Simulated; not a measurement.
Sr (fcc (Cu type)): measured values beside static-lattice DFT from the program (plane waves, PAW), each functional on its own relaxed cell.

Basis and source of the measured values:
- a, V: static lattice; 0 K; as given in Gábor I. Csonka, John P. Perdew, Adrienn Ruzsinszky et al., Physical Review B (2009), arXiv:0903.4037

| quantity | measured | LDA | PBE+D3(BJ) | PBEsol |
|---|---|---|---|---|
| a (Å) | 6.045 | 5.783 | … | 5.919 |
| V (Å³/atom) | 55.22 | 48.36 | … | 51.86 |

Task: Some entries are withheld; supply them.

Result: 
- a (Å), PBE+D3(BJ): 5.929
- V (Å³/atom), PBE+D3(BJ): 52.10

Errors where the measurement is reduced to the static lattice: a: LDA -4.3 %, PBE+D3(BJ) -1.9 %, PBEsol -2.1 %; V: LDA -12.4 %, PBE+D3(BJ) -5.6 %, PBEsol -6.1 %.

All cells were relaxed under the symmetry of their starts (and spin orders); stability against distortions was not tested throughout. Spin–orbit coupling is left out wherever it is not named.

Potentials: the earlier of the program's two PAW sets. The files were generated under PBE; for other functionals the program regenerates the frozen cores, and for LDA and PBEsol the local potential too.

The program is a plane-wave DFT code.
